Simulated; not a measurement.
# SiNH₄ (doublet): wave-function methods side by side at distance N1–H4 along a hydrogen transfer = 0.942 Å, cc-pVDZ

How much of the correlation energy of SiNH₄ (doublet) does each wave-function method recover here?

Computed with an electronic-structure code, Gaussian basis. Level: cc-pVDZ, core rule «outside noble gas», up to 6 orbitals frozen.

The runs, in order: UHF; CCSD(T) on ROHF; CCSD(T) on UHF; BCCD(T) on ROHF; CISD; CCSDT(Q) on ROHF; CCSDT(Q) on UHF; CASSCF and MRCISD+Q, 3 electrons in 3 orbitals; CASSCF and NEVPT2, 3 electrons in 3 orbitals.

11 further runs of the same task are left out: 10 that didn't finish, 1 set aside as unsound or not needed.

## 1. The geometry

The geometry derives from fragments relaxed apart (PBE0/def2-TZVP) and kept rigid, so it is no stationary point. A hydrogen atom is moved between rigid fragments.

6 atoms, charge 0, spin multiplicity 2.

Atoms are counted from 1 here; the program's logs count them from 0.

Bond lengths: N1–H2 1.012 Å, N1–H3 1.012 Å, N1–H4 0.942 Å, Si5–H6 1.532 Å. Angles: H2–N1–H3 107.1°, H2–N1–H4 107.1°, H3–N1–H4 107.1°.

Coordinates:

```xyz
6
H4NSi
N    -1.7647    0.0200   -0.0192
H    -2.0620    0.9878   -0.0192
H    -2.0620   -0.3823    0.8610
H    -0.8227    0.0200   -0.0192
Si    1.0073    0.0200   -0.0192
H     1.4037   -1.4595   -0.0192
```

In the tables R marks a restricted open-shell determinant and U an unrestricted one; 'pair' is the active space of 3 electrons in 3 orbitals; energies count from the table's Hartree-Fock row.

## 2. UHF

Input file in.yaml:

```yaml
crystal:
  periodic: [false, false, false]
  atoms:
    - {symbol: N, position_ang: [-1.764740, 0.019973, -0.019236]}
    - {symbol: H, position_ang: [-2.062020, 0.987807, -0.019236]}
    - {symbol: H, position_ang: [-2.062019, -0.382326, 0.861023]}
    - {symbol: H, position_ang: [-0.822740, 0.019973, -0.019236]}
    - {symbol: Si, position_ang: [1.007260, 0.019973, -0.019236]}
    - {symbol: H, position_ang: [1.403694, -1.459540, -0.019236]}
basis:
  gaussian: {orbitals: cc-pVDZ}
magnetization: {spin_polarized: true, initial_magnetization: 1}
hamiltonian: {xc: hf}
output: {orbitals: {seedname: orbitals}}
```

Run with:

```sh
$ dft run in.yaml --threads 1 --pin off --events-out ev --progress --plain --max-ram 2393MiB
```

Standard output:

```text
Functional definition: HF
  name "HF"
  cite "Fock, Z. Phys. 61, 126 (1930) doi:10.1007/BF01340294"
  parent pbe
  exchange = exact_x
  correlation = 0
492 factors; integrals over basis functions are off by at most 1.3e-3 eV
mean field evaluation 1: about -9400.9716 eV, gradient 2.2e1 eV
mean field evaluation 2: about -9400.9726 eV, gradient 2.2e1 eV
mean field evaluation 4: about -9403.5160 eV, gradient 2.0e0 eV
mean field evaluation 8: about -9403.5709 eV, gradient 8.1e-2 eV
mean field evaluation 16: about -9404.0438 eV, gradient 1.2e0 eV
mean field evaluation 32: about -9404.0655 eV, gradient 6.9e-1 eV
mean field evaluation 64: about -9395.0951 eV, gradient 9.5e0 eV
mean field evaluation 96: about -9403.5140 eV, gradient 2.0e0 eV
mean field -9404.07354408 eV, -345.5933284348 hartree, gradient 2.7e-5 eV, S^2 0.778366; 2 other end points of the search recorded, 0 dependent functions left out
reference -9404.07354408 eV, -345.5933284348 hartree; 13, 12 occupied and 39, 40 virtual orbitals, 492 factors
Total energy: -9404.07354408 eV, -345.5933284348 hartree
```

It took 1.2 s on 1 thread of Arm Neoverse V1, shared host.

From the report: ⟨S²⟩ of the determinant 0.778 (pure doublet: 0.75).

## 3. CCSD(T) on ROHF

in.yaml, as its differences from that of step 2:

```diff
@@ -11,4 +11,4 @@
   gaussian: {orbitals: cc-pVDZ}
-magnetization: {spin_polarized: true, initial_magnetization: 1}
-hamiltonian: {xc: hf}
-output: {orbitals: {seedname: orbitals}}
+magnetization: {spin_polarized: false, initial_magnetization: 1}
+correlation: {method: ccsd_t, electrons: outside_noble_gas}
+output: {forces: true}
```

Launched as before.

Standard output (excerpt; [...] marks lines left out):

```text
Functional definition: HF
  name "HF"
  cite "Fock, Z. Phys. 61, 126 (1930) doi:10.1007/BF01340294"
  parent pbe
[...]
492 factors; integrals over basis functions are off by at most 1.3e-3 eV
[...]
mean field -9403.95306278 eV, -345.5889008290 hartree, gradient 2.4e-6 eV, S^2 0.750000; 6 other end points of the search recorded, 0 dependent functions left out
[...]
determinant -9403.95306278 eV, -345.5889008290 hartree, with singles and doubles -9412.13757119 eV, -345.8896759654 hartree
determinant -9403.44066122 eV, -345.5700704189 hartree, with singles and doubles -9411.71131542 eV, -345.8740113545 hartree
determinant -9403.95306278 eV, -345.5889008290 hartree, with singles and doubles -9412.13741286 eV, -345.8896701466 hartree
determinant -9403.44066122 eV, -345.5700704189 hartree, with singles and doubles -9411.71093207 eV, -345.8739972667 hartree
[...]
second order -7.09749291 eV of doubles, -0.06535510 eV of singles
cycle   1  -8.18435302 eV  change   -2.9e-6 eV  update   3.2e-6
[...]
cycle   5  -8.18435309 eV  change   -1.1e-7 eV  update   2.2e-7
perturbative correction -0.18652020 eV, -0.0068544909 hartree
[...]
Total energy: -9412.32393608 eV, -345.8965247485 hartree
Atom 0 at    -1.764740     0.019973    -0.019236 Å, force    -5.252208    -0.780135    -0.615526 eV/Å
Atom 1 at    -2.062020     0.987807    -0.019236 Å, force     0.079135     0.517119     0.086109 eV/Å
Atom 2 at    -2.062019    -0.382326     0.861023 Å, force    -0.102540    -0.123942     0.499327 eV/Å
Atom 3 at    -0.822740     0.019973    -0.019236 Å, force     3.680321     0.223078    -0.001436 eV/Å
Atom 4 at     1.007260     0.019973    -0.019236 Å, force     1.830380     0.370402     0.037230 eV/Å
Atom 5 at     1.403694    -1.459540    -0.019236 Å, force    -0.235087    -0.206523    -0.005704 eV/Å
Dipole moment:    -0.101219     0.135863     0.259525 e Å
```

Wall time 13 s (1 thread of Arm Neoverse V1, shared host).

From the report: correlation -8.3709 eV; T1 0.016; largest double amplitude 0.07.

## 4. CCSD(T) on UHF

in.yaml, as its differences from that of step 3:

```diff
@@ -11,3 +11,3 @@
   gaussian: {orbitals: cc-pVDZ}
-magnetization: {spin_polarized: false, initial_magnetization: 1}
+magnetization: {spin_polarized: true, initial_magnetization: 1}
 correlation: {method: ccsd_t, electrons: outside_noble_gas}
```

The command is unchanged.

Standard output (excerpt; [...] marks lines left out):

```text
Functional definition: HF
  name "HF"
  cite "Fock, Z. Phys. 61, 126 (1930) doi:10.1007/BF01340294"
  parent pbe
[...]
492 factors; integrals over basis functions are off by at most 1.3e-3 eV
[...]
mean field -9404.07354408 eV, -345.5933284348 hartree, gradient 2.8e-6 eV, S^2 0.778367; 14 other end points of the search recorded, 0 dependent functions left out
determinant -9404.07354408 eV, -345.5933284348 hartree, with singles and doubles -9412.13810186 eV, -345.8896954669 hartree
determinant -9403.56995118 eV, -345.5748217370 hartree, with singles and doubles -9411.71431805 eV, -345.8741216991 hartree
determinant -9401.45937327 eV, -345.4972594297 hartree, with singles and doubles -9409.45460791 eV, -345.7910788832 hartree
determinant -9401.42086047 eV, -345.4958441103 hartree, with singles and doubles -9409.42663538 eV, -345.7900509117 hartree
[...]
second order -7.02313937 eV of doubles, -0.00000000 eV of singles
cycle   1  -8.06681337 eV  change   -2.5e-6 eV  update   3.2e-6
[...]
cycle   6  -8.06681279 eV  change   -1.2e-7 eV  update   2.1e-7
perturbative correction -0.18367367 eV, -0.0067498828 hartree
[...]
Total energy: -9412.32403054 eV, -345.8965282199 hartree
Atom 0 at    -1.764740     0.019973    -0.019236 Å, force    -5.252186    -0.780899    -0.615556 eV/Å
Atom 1 at    -2.062020     0.987807    -0.019236 Å, force     0.079402     0.516994     0.086086 eV/Å
Atom 2 at    -2.062019    -0.382326     0.861023 Å, force    -0.102665    -0.123933     0.499209 eV/Å
Atom 3 at    -0.822740     0.019973    -0.019236 Å, force     3.679247     0.223949    -0.001091 eV/Å
Atom 4 at     1.007260     0.019973    -0.019236 Å, force     1.831632     0.370573     0.037044 eV/Å
Atom 5 at     1.403694    -1.459540    -0.019236 Å, force    -0.235431    -0.206684    -0.005692 eV/Å
Dipole moment:    -0.100703     0.135752     0.259554 e Å
```

It took 18 s on 1 thread of Arm Neoverse V1, shared host.

From the report: ⟨S²⟩ of the determinant 0.778 (pure doublet: 0.75); correlation -8.2505 eV; T1 0.018; largest double amplitude 0.07.

## 5. BCCD(T) on ROHF

in.yaml, as its differences from that of step 4:

```diff
@@ -11,4 +11,3 @@
   gaussian: {orbitals: cc-pVDZ}
-magnetization: {spin_polarized: true, initial_magnetization: 1}
-correlation: {method: ccsd_t, electrons: outside_noble_gas}
-output: {forces: true}
+magnetization: {spin_polarized: false, initial_magnetization: 1}
+correlation: {method: bccd_t, electrons: outside_noble_gas}
```

Same command.

Standard output (excerpt; [...] marks lines left out):

```text
Functional definition: HF
  name "HF"
  cite "Fock, Z. Phys. 61, 126 (1930) doi:10.1007/BF01340294"
  parent pbe
[...]
492 factors; integrals over basis functions are off by at most 1.3e-3 eV
[...]
mean field -9403.95306278 eV, -345.5889008290 hartree, gradient 2.4e-6 eV, S^2 0.750000; 6 other end points of the search recorded, 0 dependent functions left out
[...]
determinant -9403.95306278 eV, -345.5889008290 hartree, with singles and doubles -9412.13757119 eV, -345.8896759654 hartree
determinant -9403.44066122 eV, -345.5700704189 hartree, with singles and doubles -9411.71131542 eV, -345.8740113545 hartree
determinant -9403.95306278 eV, -345.5889008290 hartree, with singles and doubles -9412.13741286 eV, -345.8896701466 hartree
determinant -9403.44066122 eV, -345.5700704189 hartree, with singles and doubles -9411.71093207 eV, -345.8739972667 hartree
6 core orbitals not correlated: weight in the atoms' cores, before any rotation towards them, 1.000 or more for the frozen orbitals, at most 0.000 for the correlated occupied ones
reference -9403.95306278 eV, -345.5889008290 hartree; 7, 6 occupied and 39, 40 virtual orbitals, 492 factors
second order -7.09749291 eV of doubles, -0.06535510 eV of singles
cycle   1  -8.17989595 eV  change    4.5e-3 eV  update   2.9e-3
[...]
cycle  10  -8.17849544 eV  change    6.3e-7 eV  update   1.3e-5
perturbative correction -0.19275130 eV, -0.0070834796 hartree
Total energy: -9412.32430952 eV, -345.8965384724 hartree
```

Run time: 8.5 s. Hardware: 1 thread of Arm Neoverse V1, shared host.

From the report: correlation -8.3712 eV; largest double amplitude 0.07.

## 6. CISD

in.yaml, as its differences from that of step 5:

```diff
@@ -12,2 +12,2 @@
 magnetization: {spin_polarized: false, initial_magnetization: 1}
-correlation: {method: bccd_t, electrons: outside_noble_gas}
+correlation: {active_space: {ras: {orbitals: [6, 1, 39], electrons: 13, max_holes: 2, max_particles: 2}, fixed_orbitals: true}}
```

The command is unchanged.

Standard output:

```text
Functional definition: HF
  name "HF"
  cite "Fock, Z. Phys. 61, 126 (1930) doi:10.1007/BF01340294"
  parent pbe
  exchange = exact_x
  correlation = 0
492 factors; integrals over basis functions are off by at most 1.3e-3 eV
mean field evaluation 1: about -9400.9728 eV, gradient 3.0e1 eV
mean field evaluation 2: about -9400.9738 eV, gradient 3.0e1 eV
mean field evaluation 4: about -9403.4130 eV, gradient 2.3e0 eV
mean field evaluation 8: about -9403.4419 eV, gradient 6.9e-2 eV
mean field evaluation 16: about -9403.9530 eV, gradient 6.1e-2 eV
mean field -9403.95306278 eV, -345.5889008290 hartree, gradient 2.4e-6 eV, S^2 0.750000; 4 other end points of the search recorded, 0 dependent functions left out
reference -9403.95306278 eV, -345.5889008290 hartree; 13, 12 occupied and 39, 40 virtual orbitals, 492 factors
state -9411.39885879 eV, -345.8625287852 hartree
Total energy: -9411.39885879 eV, -345.8625287852 hartree
```

It took 6.5 s on 1 thread of Arm Neoverse V1, shared host.

From the report: 142,786 determinants.

(Continued in part 2 of 2.)
